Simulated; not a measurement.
In PBE (plane waves, PAW), BeO in the wurtzite structure (P6_3mc) relaxes to a = 2.712 Å, c = 4.404 Å. Be has 4 nearest neighbours from 1.66 Å (tetrahedral); O has 4 nearest neighbours from 1.66 Å (tetrahedral). Its formation energy from the elements is -2.72 eV/atom, with no fitted shifts.

The Kohn–Sham gap is 7.46 eV (direct). The valence maximum lies at Γ and the conduction minimum at Γ. Electrons at the band edge weigh 0.53, 0.60, 0.60 mₑ (principal values). The hole mass is 0.38, 3.4, 3.4 mₑ (principal values).

An equation-of-state fit gives a bulk modulus of 209 GPa.

Measured, for comparison: gap (eV) 11.29 [Γ/Γ; static lattice; as given in Anna Miglio, Véronique Brousseau-Couture, Emile Godbout et al., npj Computational Materials (2020), arXiv:2011.12765] against 7.46. The calculation is for a static lattice.

The cell was relaxed with PBE under the symmetry of its start. The references are the lowest solids computed at this level, not always the standard phases (solids in place of the gases).

Potentials: the earlier of the program's two PAW sets.
